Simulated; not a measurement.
**CH2Al (quartet): inputs that go wrong at scale of all distances = 1.746**

4 inputs are run for CH2Al (quartet) as typed; the log has to tell whether the result can be used and what must change.

Computed with an electronic-structure code, Gaussian basis. Level: the settings change from run to run.

14 further runs of the same task are left out: 12 that didn't finish, 2 set aside as unsound or not needed.

### 1 The system

The geometry derives from a PBE0/def2-TZVP stationary point (not a proven minimum). All distances are scaled together.

4 atoms, charge 0, spin multiplicity 4.

Atoms are counted from 1 here; the program's logs count them from 0.

No contacts short enough for the rule that draws bonds.

As a file:

```
Al    0.0000    0.0000    0.9213
C     0.0000    0.0000   -2.4396
H     0.0000    2.4427    2.2045
H     0.0000   -2.4426    2.2045
```

### 2 Try 1

The input, in.yaml:

```yaml
crystal:
  periodic: [false, false, false]
  atoms:
    - {symbol: Al, position_ang: [0.000000, 0.000000, 0.921251]}
    - {symbol: C, position_ang: [0.000000, 0.000000, -2.439560]}
    - {symbol: H, position_ang: [0.000000, 2.442651, 2.204517]}
    - {symbol: H, position_ang: [0.000000, -2.442650, 2.204517]}
basis:
  gaussian: {orbitals: 6-31G}
magnetization: {spin_polarized: false, initial_magnetization: 3}
correlation: {method: ccsdt_q, electrons: all}
output: {forces: true}
```

Started as:

```
dft run in.yaml --threads 1 --pin off --events-out ev --progress --plain --max-ram 2393MiB
```

The program printed:

```text
Functional definition: HF
  name "HF"
  cite "Fock, Z. Phys. 61, 126 (1930) doi:10.1007/BF01340294"
  parent pbe
  exchange = exact_x
  correlation = 0
551 factors; integrals over basis functions are off by at most 5.9e-8 eV
mean field evaluation 1: about -7630.8358 eV, gradient 1.1e1 eV
mean field evaluation 2: about -7630.8367 eV, gradient 1.1e1 eV
mean field evaluation 4: about -7632.3977 eV, gradient 5.1e0 eV
mean field evaluation 8: about -7632.7151 eV, gradient 3.0e-1 eV
mean field evaluation 16: about -7632.7157 eV, gradient 5.0e-4 eV
mean field evaluation 32: about -7633.5332 eV, gradient 4.7e-5 eV
mean field evaluation 64: about -7633.5332 eV, gradient 1.2e-2 eV
mean field evaluation 96: about -7630.9949 eV, gradient 2.9e-6 eV
mean field evaluation 128: about -7633.2548 eV, gradient 2.7e0 eV
mean field evaluation 160: about -7633.5323 eV, gradient 7.4e-2 eV
mean field evaluation 192: about -7633.4685 eV, gradient 1.1e-1 eV
mean field evaluation 224: about -7632.6970 eV, gradient 3.7e-5 eV
mean field evaluation 256: about -7633.5324 eV, gradient 1.8e-2 eV
mean field evaluation 288: about -7633.4678 eV, gradient 2.5e-1 eV
mean field evaluation 320: about -7631.4192 eV, gradient 4.3e0 eV
mean field evaluation 352: about -7627.6238 eV, gradient 1.2e1 eV
mean field evaluation 384: about -7630.8713 eV, gradient 6.5e-4 eV
mean field evaluation 416: about -7630.9654 eV, gradient 1.5e-4 eV
mean field evaluation 448: about -7632.6966 eV, gradient 1.4e-1 eV
mean field evaluation 480: about -7631.5477 eV, gradient 9.6e-4 eV
mean field evaluation 512: about -7631.7838 eV, gradient 4.1e-3 eV
mean field evaluation 544: about -7631.0905 eV, gradient 3.8e-3 eV
mean field evaluation 576: about -7629.6356 eV, gradient 2.5e-2 eV
mean field evaluation 608: about -7630.1557 eV, gradient 2.6e-2 eV
mean field evaluation 640: about -7630.3354 eV, gradient 6.9e-2 eV
mean field evaluation 672: about -7630.9934 eV, gradient 2.9e-1 eV
mean field evaluation 704: about -7630.9408 eV, gradient 2.1e0 eV
mean field evaluation 736: about -7632.6969 eV, gradient 1.2e-2 eV
mean field evaluation 768: about -7632.2969 eV, gradient 4.0e0 eV
mean field evaluation 800: about -7625.5676 eV, gradient 6.1e0 eV
mean field evaluation 832: about -7629.8218 eV, gradient 3.2e0 eV
mean field evaluation 864: about -7631.6159 eV, gradient 1.3e-1 eV
mean field evaluation 896: about -7632.7157 eV, gradient 2.5e-4 eV
mean field evaluation 928: about -7630.0094 eV, gradient 1.5e-1 eV
mean field evaluation 960: about -7631.2407 eV, gradient 1.2e-2 eV
mean field evaluation 992: about -7630.2823 eV, gradient 1.7e-2 eV
mean field evaluation 1024: about -7627.8166 eV, gradient 2.5e1 eV
mean field evaluation 1056: about -7631.7815 eV, gradient 9.4e-1 eV
mean field evaluation 1088: about -7632.7161 eV, gradient 1.5e-1 eV
mean field evaluation 1120: about -7632.6874 eV, gradient 2.1e-3 eV
mean field evaluation 1152: about -7626.4975 eV, gradient 2.5e-3 eV
mean field evaluation 1184: about -7631.0917 eV, gradient 2.5e-1 eV
mean field evaluation 1216: about -7629.0713 eV, gradient 2.2e0 eV
mean field evaluation 1248: about -7630.0003 eV, gradient 5.7e-2 eV
mean field evaluation 1280: about -7630.6751 eV, gradient 6.9e0 eV
mean field evaluation 1312: about -7632.6874 eV, gradient 1.4e-2 eV
mean field evaluation 1344: about -7631.5497 eV, gradient 1.9e0 eV
mean field evaluation 1376: about -7630.9654 eV, gradient 4.7e-4 eV
mean field evaluation 1408: about -7629.9997 eV, gradient 1.9e-1 eV
mean field evaluation 1440: about -7632.7134 eV, gradient 4.2e-2 eV
mean field evaluation 1472: about -7630.2798 eV, gradient 6.3e-2 eV
mean field -7633.53316153 eV, -280.5271694917 hartree, gradient 1.1e-6 eV, S^2 3.750000; 35 other end points of the search recorded, 0 dependent functions left out
mean field evaluation 1504: about -7634.0406 eV, gradient 1.4e0 eV
mean field evaluation 1536: about -7634.1121 eV, gradient 5.9e-2 eV
mean field evaluation 1568: about -7634.0993 eV, gradient 8.8e-2 eV
mean field evaluation 1600: about -7634.0865 eV, gradient 1.5e-2 eV
mean field evaluation 1632: about -7634.1104 eV, gradient 1.9e-2 eV
mean field evaluation 1664: about -7633.5901 eV, gradient 3.6e-1 eV
mean field evaluation 1696: about -7634.1100 eV, gradient 1.8e-1 eV
mean field evaluation 1728: about -7633.7609 eV, gradient 7.6e-1 eV
mean field evaluation 1760: about -7632.6186 eV, gradient 5.4e-1 eV
mean field evaluation 1792: about -7633.5825 eV, gradient 4.6e-3 eV
mean field evaluation 1824: about -7632.6820 eV, gradient 8.5e-1 eV
mean field evaluation 1856: about -7632.7157 eV, gradient 1.7e-6 eV
determinant -7633.53316153 eV, -280.5271694917 hartree, with singles and doubles -7636.67879080 eV, -280.6427692353 hartree
determinant -7633.46880572 eV, -280.5248044594 hartree, with singles and doubles -7636.59659555 eV, -280.6397486152 hartree
determinant -7633.44070309 eV, -280.5237717067 hartree, with singles and doubles -7636.58894194 eV, -280.6394673503 hartree
determinant -7632.71567001 eV, -280.4971272324 hartree, with singles and doubles -7636.70796866 eV, -280.6438415017 hartree
determinant -7632.69695173 eV, -280.4964393482 hartree, with singles and doubles -7636.68000046 eV, -280.6428136891 hartree
determinant -7632.68739795 eV, -280.4960882533 hartree, with singles and doubles -7636.71958327 eV, -280.6442683306 hartree
determinant -7631.78710811 eV, -280.4630032121 hartree, with singles and doubles -7635.77230704 eV, -280.6094565713 hartree
determinant -7631.78380375 eV, -280.4628817791 hartree, with singles and doubles -7635.77634208 eV, -280.6096048563 hartree
determinant -7631.61640717 eV, -280.4567300681 hartree, with singles and doubles -7636.03400498 eV, -280.6190737931 hartree
determinant -7631.55532296 eV, -280.4544852649 hartree, with singles and doubles -7635.96562426 eV, -280.6165608483 hartree
determinant -7631.54767119 eV, -280.4542040675 hartree, with singles and doubles -7635.95861122 eV, -280.6163031237 hartree
determinant -7631.48111136 eV, -280.4517580390 hartree, with singles and doubles -7636.20917920 eV, -280.6255113270 hartree
determinant -7631.24072484 eV, -280.4429239971 hartree, with singles and doubles -7633.82493329 eV, -280.5378919062 hartree
determinant -7631.09054925 eV, -280.4374051459 hartree, with singles and doubles -7633.78552091 eV, -280.5364435278 hartree
determinant -7631.00607587 eV, -280.4343008065 hartree, with singles and doubles -7633.74465883 eV, -280.5349418740 hartree
determinant -7630.99487336 eV, -280.4338891220 hartree, with singles and doubles -7633.76643953 eV, -280.5357422999 hartree
determinant -7630.96542128 eV, -280.4328067779 hartree, with singles and doubles -7633.65861370 eV, -280.5317797738 hartree
determinant -7630.87125990 eV, -280.4293464109 hartree, with singles and doubles -7633.73796949 eV, -280.5346960454 hartree
determinant -7630.33547684 eV, -280.4096567468 hartree, with singles and doubles -7632.83055603 eV, -280.5013492156 hartree
determinant -7630.28233432 eV, -280.4077037952 hartree, with singles and doubles -7633.01036009 eV, -280.5079568931 hartree
determinant -7630.15573064 eV, -280.4030511957 hartree, with singles and doubles -7632.82122064 eV, -280.5010061466 hartree
determinant -7633.53316153 eV, -280.5271694917 hartree, with singles and doubles -7636.71730476 eV, -280.6441845971 hartree
determinant -7633.46880572 eV, -280.5248044594 hartree, with singles and doubles -7636.64634017 eV, -280.6415766963 hartree
determinant -7633.44070309 eV, -280.5237717067 hartree, with singles and doubles -7636.65609421 eV, -280.6419351507 hartree
determinant -7632.71567001 eV, -280.4971272324 hartree, with singles and doubles -7636.70108296 eV, -280.6435884570 hartree
determinant -7632.69695173 eV, -280.4964393482 hartree, with singles and doubles -7636.67212732 eV, -280.6425243568 hartree
determinant -7632.68739795 eV, -280.4960882533 hartree, with singles and doubles -7636.71638113 eV, -280.6441506544 hartree
determinant -7631.48111136 eV, -280.4517580390 hartree, with singles and doubles -7636.66678193 eV, -280.6423279172 hartree
determinant -7632.39157945 eV, -280.4852171241 hartree, with singles and doubles -7636.70394120 eV, -280.6436934953 hartree
determinant -7632.39157945 eV, -280.4852171241 hartree, with singles and doubles -7636.72878660 eV, -280.6446065467 hartree
unrestricted determinant -7634.11245996 eV, -280.5484583163 hartree, S^2 4.3069
reference -7632.68739795 eV, -280.4960882533 hartree; 12, 9 occupied and 14, 17 virtual orbitals, 551 factors
```

Wall time 2.4 min (1 thread of Intel Xeon at 2.50GHz, shared host).

Diagnosis: The run was cut at its time limit. The job is too large for the time given. Cure: a smaller basis or space, or a lower level; a longer limit helps only where the log shows it near its end.

### 3 Try 2

The input, in.yaml:

```yaml
crystal:
  periodic: [false, false, false]
  atoms:
    - {symbol: Al, position_ang: [0.000000, 0.000000, 0.921251]}
    - {symbol: C, position_ang: [0.000000, 0.000000, -2.439560]}
    - {symbol: H, position_ang: [0.000000, 2.442651, 2.204517]}
    - {symbol: H, position_ang: [0.000000, -2.442650, 2.204517]}
basis:
  gaussian: {orbitals: 6-31G}
magnetization: {spin_polarized: false, initial_magnetization: 3}
hamiltonian: {xc: pbe0}
correlation: {method: fic_mrcisd_q, electrons: all, active_space: {window: {electrons: 5, orbitals: 5}}}
accuracy: high
```

Same command.

The program printed:

```text
Error: invalid value for `correlation.active_space`: it starts from restricted Hartree–Fock orbitals; set hamiltonian.xc: hf without magnetization.spin_polarized
```

Wall time 0.07 s (1 thread of Intel Xeon at 2.50GHz, shared host).

**Diagnosis.** The run was refused. An active space is asked on a functional's orbitals. Fix: start from Hartree-Fock.

### 4 Try 3

The input, in.yaml:

```yaml
crystal:
  periodic: [false, false, false]
  atoms:
    - {symbol: Al, position_ang: [0.000000, 0.000000, 0.921251]}
    - {symbol: C, position_ang: [0.000000, 0.000000, -2.439560]}
    - {symbol: H, position_ang: [0.000000, 2.442651, 2.204517]}
    - {symbol: H, position_ang: [0.000000, -2.442650, 2.204517]}
basis:
  gaussian: {orbitals: "6-31G*"}
magnetization: {spin_polarized: false, initial_magnetization: 3}
correlation: {active_space: {window: {electrons: 5, orbitals: 5}, places: [1, 2]}}
```

Same command.

The program printed:

```text
Error: invalid value for `correlation.active_space`: name one of window, places and ras
```

Wall time 0.04 s (1 thread of Intel Xeon at 2.50GHz, shared host).

What is wrong: The run was refused. The active space is defined twice. To mend it, keep one definition.

### 5 Try 4

The input, in.yaml:

```yaml
crystal:
  periodic: [false, false, false]
  atoms:
    - {symbol: Al, position_ang: [0.000000, 0.000000, 0.921251]}
    - {symbol: C, position_ang: [0.000000, 0.000000, -2.439560]}
    - {symbol: H, position_ang: [0.000000, 2.442651, 2.204517]}
    - {symbol: H, position_ang: [0.000000, -2.442650, 2.204517]}
basis:
  gaussian: {orbitals: 6-31G}
magnetization: {spin_polarized: false, initial_magnetization: 3}
correlation: {method: fic_mrcisd_q, electrons: all}
```

Same command.

The program printed:

```text
Error: this correlation method needs an active space: name one as the reference
```

Run time: 0.04 s. Hardware: 1 thread of Intel Xeon at 2.50GHz, shared host.

What is wrong: The run was refused. This method needs an active space and has none. Cure: add an active_space block.

### 6 How the runs ended

```tsv
try	level	ended	cause	time
1	CCSDT(Q) on ROHF/6-31G	cut at its time limit	the job is too large for the time given	2.4 min
2	MRCISD+Q(5,5)/6-31G	refused	an active space is asked on a functional's orbitals	0.07 s
3	CASSCF(5,5)/6-31G*	refused	the active space is defined twice	0.04 s
4	'fic_mrcisd_q'/6-31G	refused	this method needs an active space and has none	0.04 s
```

1 cut at its time limit, 3 refused.
